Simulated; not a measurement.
# LiPH2 (triplet): PBE, r2SCAN, B97M-V, PBE0, B3LYP, wB97M-V over vertical spin and charge gaps, 6-31G, part 2 of 3

Gaussian basis; 6-31G, all electrons in the functionals.

**16. PBE0, charge 0, quintet**

Input file in.yaml:

```yaml
crystal:
  periodic: [false, false, false]
  atoms:
    - {symbol: P, position_ang: [0.000000, 0.027316, 0.488956]}
    - {symbol: Li, position_ang: [0.000000, -0.001113, -2.577448]}
    - {symbol: H, position_ang: [0.000000, 0.504297, 1.836882]}
    - {symbol: H, position_ang: [0.000000, -1.336050, 0.886751]}
basis:
  gaussian: {orbitals: 6-31G}
magnetization: {spin_polarized: true, initial_magnetization: 4}
hamiltonian: {xc: {name: PBE0}}
output: {orbitals: {seedname: orbitals}}
```

The run is started by

```bash
dft run in.yaml --threads 1 --pin off --events-out ev --progress --plain --max-ram 2393MiB
```

Output, shortened:

```text
Functional definition: PBE0
  name "PBE0"
  cite "Adamo & Barone, J. Chem. Phys. 110, 6158 (1999) doi:10.1063/1.478522"
  cite "Perdew, Burke & Ernzerhof, Phys. Rev. Lett. 77, 3865 (1996) doi:10.1103/PhysRevLett.77.3865"
  parent pbe
[...]
330 factors; integrals over basis functions are off by at most 2.5e-4 eV
[...]
mean field -9511.67112815 eV, -349.5474667174 hartree, gradient 3.4e-5 eV, S^2 6.000651; 4 other end points of the search recorded, 0 dependent functions left out
reference -9511.67116105 eV, -349.5474679264 hartree; 12, 8 occupied and 14, 18 virtual orbitals, 330 factors
Total energy: -9511.67116105 eV, -349.5474679264 hartree
```

Wall time 1.3 s (1 thread of Intel Xeon Platinum 8488C, shared host).

From the report: ⟨S²⟩ of the determinant 6.001 (pure quintet: 6.00).

From charge 0, triplet: +6.576 eV.

**17. PBE0, charge 1, doublet**

in.yaml: that of step 16 with these lines changed.

```diff
@@ -9,4 +9,5 @@
   gaussian: {orbitals: 6-31G}
-magnetization: {spin_polarized: true, initial_magnetization: 4}
+total_charge: 1
+magnetization: {spin_polarized: true, initial_magnetization: 1}
 hamiltonian: {xc: {name: PBE0}}
-output: {orbitals: {seedname: orbitals}}
+output: {forces: true, orbitals: {seedname: orbitals}}
```

The command is unchanged.

Output:

```text
Functional definition: PBE0
  name "PBE0"
  cite "Adamo & Barone, J. Chem. Phys. 110, 6158 (1999) doi:10.1063/1.478522"
  cite "Perdew, Burke & Ernzerhof, Phys. Rev. Lett. 77, 3865 (1996) doi:10.1103/PhysRevLett.77.3865"
  parent pbe
  parameter a = 0.25
  parameter kappa = 0.804
  parameter beta = 0.06672455060314922
  exchange = (1 - a)*pbe_x(kappa = kappa, mu = beta*pi^2/3) + a*exact_x
  correlation = pbe_c(beta = beta)
330 factors; integrals over basis functions are off by at most 2.5e-4 eV
mean field evaluation 1: about -9511.7672 eV, gradient 1.3e1 eV
mean field evaluation 2: about -9512.6457 eV, gradient 9.3e0 eV
mean field evaluation 4: about -9513.2804 eV, gradient 5.0e-1 eV
mean field evaluation 8: about -9513.3293 eV, gradient 4.3e-2 eV
mean field evaluation 16: about -9513.3294 eV, gradient 2.9e-5 eV
mean field -9513.32936926 eV, -349.6084059542 hartree, gradient 2.9e-5 eV, S^2 0.753187; 0 other end points of the search recorded, 0 dependent functions left out
the calculation of the forces begins
reference -9513.32941432 eV, -349.6084076101 hartree; 10, 9 occupied and 16, 17 virtual orbitals, 330 factors
Total energy: -9513.32941432 eV, -349.6084076101 hartree
Atom 0 at     0.000000     0.027316     0.488956 Å, force     0.000000     0.000966    -0.456541 eV/Å
Atom 1 at     0.000000    -0.001113    -2.577448 Å, force    -0.000000     0.133557     0.459718 eV/Å
Atom 2 at     0.000000     0.504297     1.836882 Å, force    -0.000000     0.410706    -0.034824 eV/Å
Atom 3 at     0.000000    -1.336050     0.886751 Å, force    -0.000000    -0.545229     0.031648 eV/Å
Dipole moment:     0.000000    -0.101239    -2.050625 e Å
```

It took 0.87 s on 1 thread of Intel Xeon Platinum 8488C, shared host.

From the report: ⟨S²⟩ of the determinant 0.753 (pure doublet: 0.75).

From charge 0, triplet: +4.918 eV.

The fields below are evaluated on a grid from the run's orbitals.

Frontier orbitals at PBE0/6-31G (alpha spin), with the share of their density that lies nearest to each atom:

```tsv
orbital	energy (eV)	lies on
HOMO-1	-13.65	P1 65 %; H4 18 %; H3 11 %
HOMO	-11.82	P1 80 %; H3, H4 about 10 % each
LUMO	-6.02	Li2 87 %
```

ELF in a plane through or near 4 of the atoms.

Values, 10 rows by 14 columns:
```
0.00 0.00 0.00 0.00 0.00 0.00 0.00 0.00 0.00 0.00 0.00 0.00 0.00 0.00
0.00 0.00 0.00 0.00 0.00 0.00 0.00 0.01 0.02 0.00 0.00 0.00 0.00 0.00
0.00 0.00 0.00 0.00 0.00 0.00 0.02 0.92 0.98 0.61 0.00 0.00 0.00 0.00
0.00 0.00 0.00 0.00 0.02 0.05 0.13 0.98 1.00 0.70 0.02 0.00 0.00 0.00
0.00 0.00 0.01 0.42 0.01 0.49 0.67 0.78 0.93 0.18 0.02 0.00 0.00 0.00
0.00 0.00 0.47 1.00 0.26 0.75 0.92 0.80 0.20 0.95 0.87 0.14 0.00 0.00
0.00 0.00 0.01 0.26 0.01 0.88 0.94 0.52 0.83 1.00 0.99 0.27 0.00 0.00
0.00 0.00 0.00 0.00 0.09 0.53 0.64 0.46 0.29 0.85 0.69 0.01 0.00 0.00
0.00 0.00 0.00 0.00 0.00 0.01 0.04 0.02 0.01 0.02 0.00 0.00 0.00 0.00
0.00 0.00 0.00 0.00 0.00 0.00 0.00 0.00 0.00 0.00 0.00 0.00 0.00 0.00
```
The map spans 10.7 Å across and 7.5 Å up, centred on the molecule. Atoms in the plane (x, y in Å): P1 (0.3, -0.2), Li2 (-2.7, -0.2), H3 (1.7, -0.7), H4 (0.7, 1.1).

On the surface of density 0.002 e/bohr³ the electrostatic potential runs from 4.03 to 15.54 V.

The spin density lies nearest to P1 78 %; H3, H4 about 11 % each.

**18. PBE0, charge 1, quartet**

in.yaml: that of step 17 with these lines changed.

```diff
@@ -10,4 +10,4 @@
 total_charge: 1
-magnetization: {spin_polarized: true, initial_magnetization: 1}
+magnetization: {spin_polarized: true, initial_magnetization: 3}
 hamiltonian: {xc: {name: PBE0}}
-output: {forces: true, orbitals: {seedname: orbitals}}
+output: {orbitals: {seedname: orbitals}}
```

The command is unchanged.

Output, shortened:

```text
Functional definition: PBE0
  name "PBE0"
  cite "Adamo & Barone, J. Chem. Phys. 110, 6158 (1999) doi:10.1063/1.478522"
  cite "Perdew, Burke & Ernzerhof, Phys. Rev. Lett. 77, 3865 (1996) doi:10.1103/PhysRevLett.77.3865"
  parent pbe
[...]
330 factors; integrals over basis functions are off by at most 2.5e-4 eV
[...]
mean field -9507.46541842 eV, -349.3929097354 hartree, gradient 1.2e-5 eV, S^2 3.751499; 2 other end points of the search recorded, 0 dependent functions left out
reference -9507.46545434 eV, -349.3929110556 hartree; 11, 8 occupied and 15, 18 virtual orbitals, 330 factors
Total energy: -9507.46545434 eV, -349.3929110556 hartree
```

Wall time 0.99 s (1 thread of Intel Xeon Platinum 8488C, shared host).

From the report: ⟨S²⟩ of the determinant 3.751 (pure quartet: 3.75).

From charge 0, triplet: +10.782 eV.

The fields below are evaluated on a grid from the run's orbitals.

Frontier orbitals at PBE0/6-31G (alpha spin), with the share of their density that lies nearest to each atom:

```tsv
orbital	energy (eV)	lies on
HOMO-1	-14.62	P1 82 %; H3, H4 about 9 % each
HOMO	-8.20	Li2 62 %; H3 16 %; P1 16 %
LUMO	-5.74	Li2 35 %; P1 30 %; H4 22 %
```

ELF in a plane through or near 4 of the atoms.

Values, 10 rows by 14 columns:
```
0.00 0.00 0.00 0.00 0.00 0.00 0.00 0.00 0.00 0.00 0.00 0.00 0.00 0.00
0.00 0.00 0.00 0.00 0.01 0.00 0.00 0.00 0.01 0.00 0.00 0.00 0.00 0.00
0.00 0.00 0.10 0.57 0.78 0.35 0.01 0.57 0.96 0.44 0.00 0.00 0.00 0.00
0.00 0.01 0.67 0.94 0.99 0.66 0.10 0.98 1.00 0.56 0.00 0.00 0.00 0.00
0.00 0.03 0.16 0.02 0.32 0.55 0.46 0.84 0.92 0.06 0.01 0.00 0.00 0.00
0.00 0.02 0.00 1.00 0.18 0.28 0.58 0.80 0.19 0.91 0.86 0.34 0.00 0.00
0.00 0.00 0.02 0.06 0.08 0.14 0.50 0.53 0.84 1.00 0.95 0.52 0.00 0.00
0.00 0.00 0.14 0.72 0.80 0.04 0.04 0.49 0.22 0.66 0.78 0.04 0.00 0.00
0.00 0.00 0.00 0.06 0.12 0.00 0.00 0.02 0.00 0.00 0.00 0.00 0.00 0.00
0.00 0.00 0.00 0.00 0.00 0.00 0.00 0.00 0.00 0.00 0.00 0.00 0.00 0.00
```
The map spans 10.7 Å across and 7.5 Å up, centred on the molecule. Atoms in the plane (x, y in Å): P1 (0.3, -0.2), Li2 (-2.7, -0.2), H3 (1.7, -0.7), H4 (0.7, 1.1).

On the surface of density 0.002 e/bohr³ the electrostatic potential runs from 4.51 to 12.18 V.

The spin density lies nearest to P1 57 %; Li2 22 %; H3 13 %; H4 8 %.

**19. B3LYP, charge 0, triplet**

in.yaml: that of step 18 with these lines changed.

```diff
@@ -9,5 +9,3 @@
   gaussian: {orbitals: 6-31G}
-total_charge: 1
-magnetization: {spin_polarized: true, initial_magnetization: 3}
-hamiltonian: {xc: {name: PBE0}}
-output: {orbitals: {seedname: orbitals}}
+magnetization: {spin_polarized: true, initial_magnetization: 2}
+hamiltonian: {xc: {name: B3LYP}}
```

The command is unchanged.

Output, shortened:

```text
Functional definition: B3LYP
  name "B3LYP"
  cite "Stephens, Devlin, Chabalowski & Frisch, J. Phys. Chem. 98, 11623 (1994) doi:10.1021/j100096a001"
  cite "Becke, Phys. Rev. A 38, 3098 (1988) doi:10.1103/PhysRevA.38.3098"
  cite "Lee, Yang & Parr, Phys. Rev. B 37, 785 (1988) doi:10.1103/PhysRevB.37.785"
  cite "Vosko, Wilk & Nusair, Can. J. Phys. 58, 1200 (1980) doi:10.1139/p80-159"
[...]
330 factors; integrals over basis functions are off by at most 2.5e-4 eV
[...]
mean field -9523.15430736 eV, -349.9694657697 hartree, gradient 3.1e-5 eV, S^2 2.001767; 0 other end points of the search recorded, 0 dependent functions left out
reference -9523.15452651 eV, -349.9694738232 hartree; 11, 9 occupied and 15, 17 virtual orbitals, 330 factors
Total energy: -9523.15452651 eV, -349.9694738232 hartree
```

Run time: 0.87 s. Hardware: 1 thread of Intel Xeon Platinum 8488C, shared host.

From the report: ⟨S²⟩ of the determinant 2.002 (pure triplet: 2.00).

**20. B3LYP, charge 0, singlet**

in.yaml: that of step 19 with these lines changed.

```diff
@@ -9,3 +9,3 @@
   gaussian: {orbitals: 6-31G}
-magnetization: {spin_polarized: true, initial_magnetization: 2}
+magnetization: {spin_polarized: true, initial_magnetization: 0}
 hamiltonian: {xc: {name: B3LYP}}
```

The command is unchanged.

Output, shortened:

```text
Functional definition: B3LYP
  name "B3LYP"
  cite "Stephens, Devlin, Chabalowski & Frisch, J. Phys. Chem. 98, 11623 (1994) doi:10.1021/j100096a001"
  cite "Becke, Phys. Rev. A 38, 3098 (1988) doi:10.1103/PhysRevA.38.3098"
  cite "Lee, Yang & Parr, Phys. Rev. B 37, 785 (1988) doi:10.1103/PhysRevB.37.785"
  cite "Vosko, Wilk & Nusair, Can. J. Phys. 58, 1200 (1980) doi:10.1139/p80-159"
[...]
330 factors; integrals over basis functions are off by at most 2.5e-4 eV
[...]
mean field -9523.86394830 eV, -349.9955445932 hartree, gradient 2.3e-5 eV, S^2 0.247007; 10 other end points of the search recorded, 0 dependent functions left out
reference -9523.86416797 eV, -349.9955526660 hartree; 10, 10 occupied and 16, 16 virtual orbitals, 330 factors
Total energy: -9523.86416797 eV, -349.9955526660 hartree
```

Run time: 3.8 s. Hardware: 1 thread of Intel Xeon Platinum 8488C, shared host.

From the report: ⟨S²⟩ of the determinant 0.247 (pure singlet: 0.00).

From charge 0, triplet: -0.710 eV.

**21. B3LYP, charge 0, quintet**

in.yaml: that of step 20 with these lines changed.

```diff
@@ -9,3 +9,3 @@
   gaussian: {orbitals: 6-31G}
-magnetization: {spin_polarized: true, initial_magnetization: 0}
+magnetization: {spin_polarized: true, initial_magnetization: 4}
 hamiltonian: {xc: {name: B3LYP}}
```

The command is unchanged.

Output, shortened:

```text
Functional definition: B3LYP
  name "B3LYP"
  cite "Stephens, Devlin, Chabalowski & Frisch, J. Phys. Chem. 98, 11623 (1994) doi:10.1021/j100096a001"
  cite "Becke, Phys. Rev. A 38, 3098 (1988) doi:10.1103/PhysRevA.38.3098"
  cite "Lee, Yang & Parr, Phys. Rev. B 37, 785 (1988) doi:10.1103/PhysRevB.37.785"
  cite "Vosko, Wilk & Nusair, Can. J. Phys. 58, 1200 (1980) doi:10.1139/p80-159"
[...]
330 factors; integrals over basis functions are off by at most 2.5e-4 eV
[...]
mean field -9516.42034672 eV, -349.7219972806 hartree, gradient 5.3e-5 eV, S^2 6.000808; 9 other end points of the search recorded, 0 dependent functions left out
reference -9516.42057445 eV, -349.7220056495 hartree; 12, 8 occupied and 14, 18 virtual orbitals, 330 factors
Total energy: -9516.42057445 eV, -349.7220056495 hartree
```

Run time: 2.9 s. Hardware: 1 thread of Intel Xeon Platinum 8488C, shared host.

From the report: ⟨S²⟩ of the determinant 6.001 (pure quintet: 6.00).

From charge 0, triplet: +6.734 eV.

**22. B3LYP, charge 1, doublet**

in.yaml: that of step 21 with these lines changed.

```diff
@@ -9,3 +9,4 @@
   gaussian: {orbitals: 6-31G}
-magnetization: {spin_polarized: true, initial_magnetization: 4}
+total_charge: 1
+magnetization: {spin_polarized: true, initial_magnetization: 1}
 hamiltonian: {xc: {name: B3LYP}}
```

Same command.

Output, shortened:

```text
Functional definition: B3LYP
  name "B3LYP"
  cite "Stephens, Devlin, Chabalowski & Frisch, J. Phys. Chem. 98, 11623 (1994) doi:10.1021/j100096a001"
  cite "Becke, Phys. Rev. A 38, 3098 (1988) doi:10.1103/PhysRevA.38.3098"
  cite "Lee, Yang & Parr, Phys. Rev. B 37, 785 (1988) doi:10.1103/PhysRevB.37.785"
  cite "Vosko, Wilk & Nusair, Can. J. Phys. 58, 1200 (1980) doi:10.1139/p80-159"
[...]
330 factors; integrals over basis functions are off by at most 2.5e-4 eV
[...]
mean field -9518.20391084 eV, -349.7875420529 hartree, gradient 2.5e-5 eV, S^2 0.752521; 0 other end points of the search recorded, 0 dependent functions left out
reference -9518.20417425 eV, -349.7875517331 hartree; 10, 9 occupied and 16, 17 virtual orbitals, 330 factors
Total energy: -9518.20417425 eV, -349.7875517331 hartree
```

Run time: 0.69 s. Hardware: 1 thread of Intel Xeon Platinum 8488C, shared host.

From the report: ⟨S²⟩ of the determinant 0.753 (pure doublet: 0.75).

From charge 0, triplet: +4.950 eV.

**23. B3LYP, charge 1, quartet**

in.yaml: that of step 22 with these lines changed.

```diff
@@ -10,3 +10,3 @@
 total_charge: 1
-magnetization: {spin_polarized: true, initial_magnetization: 1}
+magnetization: {spin_polarized: true, initial_magnetization: 3}
 hamiltonian: {xc: {name: B3LYP}}
```

The command is unchanged.

Output, shortened:

```text
Functional definition: B3LYP
  name "B3LYP"
  cite "Stephens, Devlin, Chabalowski & Frisch, J. Phys. Chem. 98, 11623 (1994) doi:10.1021/j100096a001"
  cite "Becke, Phys. Rev. A 38, 3098 (1988) doi:10.1103/PhysRevA.38.3098"
  cite "Lee, Yang & Parr, Phys. Rev. B 37, 785 (1988) doi:10.1103/PhysRevB.37.785"
  cite "Vosko, Wilk & Nusair, Can. J. Phys. 58, 1200 (1980) doi:10.1139/p80-159"
[...]
330 factors; integrals over basis functions are off by at most 2.5e-4 eV
[...]
mean field -9512.24319010 eV, -349.5684896063 hartree, gradient 1.6e-5 eV, S^2 3.751262; 0 other end points of the search recorded, 0 dependent functions left out
reference -9512.24341903 eV, -349.5684980192 hartree; 11, 8 occupied and 15, 18 virtual orbitals, 330 factors
Total energy: -9512.24341903 eV, -349.5684980192 hartree
```

Run time: 0.88 s. Hardware: 1 thread of Intel Xeon Platinum 8488C, shared host.

From the report: ⟨S²⟩ of the determinant 3.751 (pure quartet: 3.75).

From charge 0, triplet: +10.911 eV.

**24. wB97M-V, charge 0, triplet**

in.yaml: that of step 23 with these lines changed.

```diff
@@ -9,4 +9,4 @@
   gaussian: {orbitals: 6-31G}
-total_charge: 1
-magnetization: {spin_polarized: true, initial_magnetization: 3}
-hamiltonian: {xc: {name: B3LYP}}
+magnetization: {spin_polarized: true, initial_magnetization: 2}
+hamiltonian: {xc: {name: wB97M-V}}
+output: {forces: true, orbitals: {seedname: orbitals}}
```

Same command.

Output:

```text
Functional definition: wB97M-V
  name "wB97M-V"
  cite "Mardirossian & Head-Gordon, J. Chem. Phys. 144, 214110 (2016) doi:10.1063/1.4952647"
  cite "Becke, J. Chem. Phys. 107, 8554 (1997) doi:10.1063/1.475007"
  cite "Vydrov & Van Voorhis, J. Chem. Phys. 133, 244103 (2010) doi:10.1063/1.3521275"
  # Of w^i u^j: cxij and so on, Table III.
  parameter omega = 0.3/bohr
  parameter cx = 0.15
  parameter cx01 = 1.007
  parameter cx10 = 0.259
  parameter css00 = 0.443
  parameter css04 = -1.437
  parameter css10 = -4.535
  parameter css20 = -3.390
  parameter css43 = 4.278
  parameter cos00 = 1.000
  parameter cos10 = 1.358
  parameter cos20 = 2.924
  parameter cos21 = -8.812
  parameter cos60 = -1.390
  parameter cos61 = 9.142
  parameter b = 6.0
  parameter c = 0.01
  gx(w, u) = 1 - cx + cx01*u + cx10*w
  gss(w, u) = css00 + css04*u^4 + css10*w + css20*w^2 + css43*w^4*u^3
  gos(w, u) = cos00 + cos10*w + (cos20 + cos21*u)*w^2 + (cos60 + cos61*u)*w^6
  exchange = spin_sum(e_x_unif_sr(omega)*gx(b97_w, b97_u_x)) + cx*exact_x_sr(omega) + exact_x_lr(omega)
  correlation = spin_sum(e_c_pw_mod_same_spin*gss(b97_w, b97_u_same))
      + integral(e_c_pw_mod_opposite_spin*gos(b97_w_opposite, b97_u_opposite)) + vv10(b, c)
330 factors; integrals over basis functions are off by at most 2.5e-4 eV
141 factors; integrals over basis functions are off by at most 3.4e-5 eV
mean field evaluation 1: about -9520.8228 eV, gradient 3.5e0 eV
mean field evaluation 2: about -9520.9896 eV, gradient 1.0e0 eV
mean field evaluation 4: about -9521.0194 eV, gradient 1.0e0 eV
mean field evaluation 8: about -9521.0431 eV, gradient 4.3e-2 eV
mean field evaluation 16: about -9521.0432 eV, gradient 1.9e-4 eV
mean field -9521.04323041 eV, -349.8918851225 hartree, gradient 5.5e-5 eV, S^2 2.001409; 0 other end points of the search recorded, 0 dependent functions left out
the calculation of the forces begins
reference -9521.04327106 eV, -349.8918866164 hartree; 11, 9 occupied and 15, 17 virtual orbitals, 330 factors
Total energy: -9521.04327106 eV, -349.8918866164 hartree
Atom 0 at     0.000000     0.027316     0.488956 Å, force     0.000000     0.277807    -0.507838 eV/Å
Atom 1 at     0.000000    -0.001113    -2.577448 Å, force    -0.000000     0.010753    -0.022102 eV/Å
Atom 2 at     0.000000     0.504297     1.836882 Å, force    -0.000000     0.262736     0.447604 eV/Å
Atom 3 at     0.000000    -1.336050     0.886751 Å, force     0.000000    -0.551297     0.082336 eV/Å
Dipole moment:     0.000000    -0.010389     0.530696 e Å
```

It took 4.2 s on 1 thread of Intel Xeon Platinum 8488C, shared host.

From the report: ⟨S²⟩ of the determinant 2.001 (pure triplet: 2.00).

**25. wB97M-V, charge 0, singlet**

in.yaml: that of step 24 with these lines changed.

```diff
@@ -9,3 +9,3 @@
   gaussian: {orbitals: 6-31G}
-magnetization: {spin_polarized: true, initial_magnetization: 2}
+magnetization: {spin_polarized: true, initial_magnetization: 0}
 hamiltonian: {xc: {name: wB97M-V}}
```

Same command.

Output, shortened:

```text
Functional definition: wB97M-V
  name "wB97M-V"
  cite "Mardirossian & Head-Gordon, J. Chem. Phys. 144, 214110 (2016) doi:10.1063/1.4952647"
  cite "Becke, J. Chem. Phys. 107, 8554 (1997) doi:10.1063/1.475007"
  cite "Vydrov & Van Voorhis, J. Chem. Phys. 133, 244103 (2010) doi:10.1063/1.3521275"
  # Of w^i u^j: cxij and so on, Table III.
[...]
  gx(w, u) = 1 - cx + cx01*u + cx10*w
[...]
Total energy: -9522.02949839 eV, -349.9281298026 hartree
Atom 0 at     0.000000     0.027316     0.488956 Å, force     0.000000    -0.064325    -1.461053 eV/Å
Atom 1 at     0.000000    -0.001113    -2.577448 Å, force    -0.000000     0.147747     1.599393 eV/Å
Atom 2 at     0.000000     0.504297     1.836882 Å, force    -0.000000     0.456250    -0.106434 eV/Å
Atom 3 at     0.000000    -1.336050     0.886751 Å, force     0.000000    -0.539673    -0.031906 eV/Å
Dipole moment:     0.000000    -0.108582    -1.997641 e Å
```

Run time: 4.2 s. Hardware: 1 thread of Intel Xeon Platinum 8488C, shared host.

From the report: ⟨S²⟩ of the determinant 0.000 (pure singlet: 0.00).

From charge 0, triplet: -0.986 eV.

**26. wB97M-V, charge 0, quintet**

in.yaml: that of step 25 with these lines changed.

```diff
@@ -9,4 +9,4 @@
   gaussian: {orbitals: 6-31G}
-magnetization: {spin_polarized: true, initial_magnetization: 0}
+magnetization: {spin_polarized: true, initial_magnetization: 4}
 hamiltonian: {xc: {name: wB97M-V}}
-output: {forces: true, orbitals: {seedname: orbitals}}
+output: {orbitals: {seedname: orbitals}}
```

The command is unchanged.

Output, shortened:

```text
Functional definition: wB97M-V
  name "wB97M-V"
  cite "Mardirossian & Head-Gordon, J. Chem. Phys. 144, 214110 (2016) doi:10.1063/1.4952647"
  cite "Becke, J. Chem. Phys. 107, 8554 (1997) doi:10.1063/1.475007"
  cite "Vydrov & Van Voorhis, J. Chem. Phys. 133, 244103 (2010) doi:10.1063/1.3521275"
  # Of w^i u^j: cxij and so on, Table III.
[...]
  gx(w, u) = 1 - cx + cx01*u + cx10*w
[...]
330 factors; integrals over basis functions are off by at most 2.5e-4 eV
141 factors; integrals over basis functions are off by at most 3.4e-5 eV
[...]
mean field -9514.21835790 eV, -349.6410756839 hartree, gradient 3.3e-5 eV, S^2 6.000697; 4 other end points of the search recorded, 0 dependent functions left out
reference -9514.21839864 eV, -349.6410771810 hartree; 12, 8 occupied and 14, 18 virtual orbitals, 330 factors
Total energy: -9514.21839864 eV, -349.6410771810 hartree
```

Wall time 5.5 s (1 thread of Intel Xeon Platinum 8488C, shared host).

From the report: ⟨S²⟩ of the determinant 6.001 (pure quintet: 6.00).

From charge 0, triplet: +6.825 eV.

(Continued in part 3 of 3.)
